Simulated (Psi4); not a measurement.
**CH3Cl (chloromethane): BLYP/def2-TZVPP**

Aim: the energy change on altering one bond length of CH3Cl (chloromethane) at BLYP/def2-TZVPP, from 2 runs. 

Program for the calculation: Psi4 1.11.

1 further run of the same task is left out (it didn't finish).

**The experiment to reproduce.**

NIST CCCBDB quotes, for the gas: dipole moment 1.87 D.

The runs below are set against these values where they give the same quantity.

**1. The molecule**

The species is CH3Cl (5 atoms), meant as a singlet with charge 0. As SMILES, `CCl`. The coordinates come from a PBE0-D4/def2-TZVP relaxation.

Bond lengths: C1–Cl2 1.773 Å, C1–H3 1.087 Å, C1–H4 1.088 Å, C1–H5 1.088 Å. Angles: Cl2–C1–H3 108.7°, Cl2–C1–H4 108.7°, Cl2–C1–H5 108.6°, H3–C1–H4 110.3°, H3–C1–H5 110.3°, H4–C1–H5 110.3°.

**2. Energy and gradient at BLYP/def2-TZVPP**

The input, ch3cl.xyz:

```xyz
5
CH3Cl
C     -0.120900     0.010000     0.051300
Cl     1.469400    -0.290800    -0.672500
H     -0.284800    -0.715400     0.844700
H     -0.880000    -0.097100    -0.720100
H     -0.133800     1.019700     0.455100
```

The input, calc.py:

```python
import psi4

psi4.set_memory(1600000000)
psi4.set_num_threads(1)
psi4.set_output_file('ch3cl.out', False)

with open('ch3cl.xyz') as f:
    atoms = ''.join(f.readlines()[2:])
molecule = psi4.geometry('0 1\n' + atoms + 'symmetry c1\nno_reorient\nno_com')

psi4.set_options({
    'basis': 'def2-TZVPP',
    'reference': 'rks',
    'puream': True,
    'e_convergence': 1e-09,
    'd_convergence': 1e-08,
    'scf_type': 'pk',
    'dft_radial_points': 99,
    'dft_spherical_points': 590,
})

e, wfn = psi4.gradient("blyp", return_wfn=True)
print('gradient / Eh bohr^-1')
print(e.np.round(6))
print(f'energy = {wfn.energy():.10f} Eh')
```

Command:

```
$ python calc.py
```

ch3cl.out (excerpt; [...] marks lines left out):

```text
[...]
  Running in c1 symmetry.
[...]
  Nuclear repulsion =   51.538287153676670
[...]
  Multiplicity = 1
[...]
  Nalpha       = 13
  Nbeta        = 13
[...]
    Number of basis functions: 115
[...]
   @RKS iter   1:  -499.81247250949036   -2.34084e-02   7.01990e-03 ADIIS/DIIS
[...]
   @RKS iter  10:  -500.11056009940989   -4.05294e-11   5.17987e-09 DIIS
[...]
    Orbital Energies [Eh]
    ---------------------
    Doubly Occupied:
       1A   -100.707501     2A     -9.958189     3A     -9.156262
       4A     -6.987655     5A     -6.976836     6A     -6.976836
       7A     -0.771615     8A     -0.605921     9A     -0.399523
      10A     -0.399501    11A     -0.370582    12A     -0.251487
      13A     -0.251483
[...]
  @RKS Final Energy:  -500.11056009940989
   => Energetics <=
    Nuclear Repulsion Energy =             51.5382871536766700
    One-Electron Energy =                -790.8845735626940723
    Two-Electron Energy =                 274.0043420499936815
    DFT Exchange-Correlation Energy =     -34.7686157403862381
    Empirical Dispersion Energy =           0.0000000000000000
    VV10 Nonlocal Energy =                  0.0000000000000000
    Total Energy =                       -500.1105600994098950
[...]
 Multipole Moments:
 ------------------------------------------------------------------------------------
     Multipole            Electronic (a.u.)      Nuclear  (a.u.)        Total (a.u.)
 ------------------------------------------------------------------------------------
 L = 1.  Multiply by 2.5417464519 to convert [e a0] to [Debye]
 Dipole X            :        -44.0175804           43.3801750           -0.6374054
 Dipole Y            :          8.9576928           -8.8371153            0.1205775
 Dipole Z            :         20.2172627          -19.9271620            0.2901007
 Magnitude           :                                                    0.7106216
[...]
  -Total Gradient:
     Atom            X                  Y                   Z
    ------   -----------------  -----------------  -----------------
       1        0.009525349119    -0.001843191471    -0.004283813246
       2       -0.014160827931     0.002684240468     0.006443951125
       3        0.001167289626     0.001764902717    -0.002419977912
       4        0.002692103561     0.000139930057     0.001646214769
       5        0.000776705997    -0.002745932433    -0.001386672178
[...]
```

On the terminal:

```text
gradient / Eh bohr^-1
[[ 0.009525 -0.001843 -0.004284]
 [-0.014161  0.002684  0.006444]
 [ 0.001167  0.001765 -0.00242 ]
 [ 0.002692  0.00014   0.001646]
 [ 0.000777 -0.002746 -0.001387]]
energy = -500.1105600994 Eh
```

It took 31 s on 1 thread of Intel Xeon Platinum 8259CL at 2.50GHz (Skylake/Cascade Lake), shared host; peak memory 0.68 GiB.

**3. The distorted shape, same level**

The input, calc.in:

```
memory 1600 mb

molecule system {
  0 1
  C     -0.07359916     0.70432927    -0.65274164
  Cl     2.93163229     0.13589965    -2.02052541
  H     -0.53819400    -1.35191007     1.59625166
  H     -1.50809026     0.50193960    -2.11047637
  H     -0.09797663     2.61238574     0.11032977
  units au
  symmetry c1
  no_reorient
  no_com
}

set {
  basis def2-TZVPP
  puream true
  e_convergence 1e-09
  d_convergence 1e-08
  scf_type pk
  dft_radial_points 99
  dft_spherical_points 590
}

energy_value, wavefunction = gradient('blyp', return_wfn=True)
oeprop(wavefunction, 'MAYER_INDICES', 'LOWDIN_CHARGES', 'QUADRUPOLE')
print_variables()
```

Command:

```
$ psi4 -n 1 calc.in calc.out
```

calc.out (excerpt; [...] marks lines left out):

```text
[...]
  Running in c1 symmetry.
[...]
  Nuclear repulsion =   49.878094376736279
[...]
  Multiplicity = 1
[...]
  Nalpha       = 13
  Nbeta        = 13
[...]
    Number of basis functions: 115
[...]
   @RKS iter   1:  -499.72667828021639   -4.61012e-02   6.95067e-03 ADIIS/DIIS
[...]
   @RKS iter  12:  -500.04197583273981   -5.11591e-13   3.14083e-09 DIIS
[...]
  @RKS Final Energy:  -500.04197583273981
   => Energetics <=
    Nuclear Repulsion Energy =             49.8780943767362785
    One-Electron Energy =                -787.4312803098135873
    Two-Electron Energy =                 272.1474646707579268
    DFT Exchange-Correlation Energy =     -34.6362545704204194
    Empirical Dispersion Energy =           0.0000000000000000
    VV10 Nonlocal Energy =                  0.0000000000000000
    Total Energy =                       -500.0419758327398085
[...]
  -Total Gradient:
     Atom            X                  Y                   Z
    ------   -----------------  -----------------  -----------------
       1        0.007998221703     0.044246516132    -0.047112810679
       2       -0.004078267964     0.001771242017     0.000910318983
       3       -0.008583402372    -0.056379485460     0.059025527513
       4        0.004030426073     0.007733088208    -0.003728048846
       5        0.000633040259     0.002628505895    -0.009094872007
[...]
 Multipole Moments:
 ------------------------------------------------------------------------------------
     Multipole            Electronic (a.u.)      Nuclear  (a.u.)        Total (a.u.)
 ------------------------------------------------------------------------------------
 L = 1.  Multiply by 2.5417464519 to convert [e a0] to [Debye]
 Dipole X            :        -47.7503574           47.2518931           -0.4984643
 Dipole Y            :         -8.0724704            8.2986849            0.2262146
 Dipole Z            :         38.7707761          -38.6692767            0.1014993
 Magnitude           :                                                    0.5567242
 L = 2.  Multiply by 1.3450342976 to convert [e a0^2] to [Debye ang]
 Quadrupole XX       :       -164.8456739          148.7120435          -16.1336304
 Quadrupole XY       :         -6.4561265            6.1765713           -0.2795552
[...]
```

It took 34 s on 1 thread of Intel Xeon Platinum 8259CL at 2.50GHz (Skylake/Cascade Lake), shared host; peak memory 0.68 GiB.

**4. What came out**

At BLYP/def2-TZVPP:

```
                                                         quantity          value
                                        first shape: total energy  -500.11056 Eh
                                       first shape: dipole moment         1.81 D
                                         first shape: HOMO energy       -6.84 eV
                                         first shape: LUMO energy       -0.18 eV
                                       first shape: HOMO–LUMO gap        6.66 eV
                            first shape: largest force on an atom     0.812 eV/Å
                                    distorted shape: total energy  -500.04198 Eh
                                   distorted shape: dipole moment         1.42 D
                                     distorted shape: HOMO energy       -6.76 eV
                                     distorted shape: LUMO energy       -1.75 eV
                                   distorted shape: HOMO–LUMO gap        5.01 eV
                        distorted shape: largest force on an atom     4.220 eV/Å
energy change with the C1–H3 bond stretched from 1.087 to 1.631 Å       1.866 eV
```

What this shows: With the C1–H3 bond stretched from 1.087 to 1.631 Å the energy rises by 1.87 eV (43 kcal/mol). The first shape isn't relaxed at this level, so the change isn't measured from a minimum. The largest force (first shape) is 0.81 eV/Å: the shape isn't a stationary point for this species at this level. The measured dipole moment is 1.87 D (NIST CCCBDB); the computed value is 0.06 D (3 %) too low.
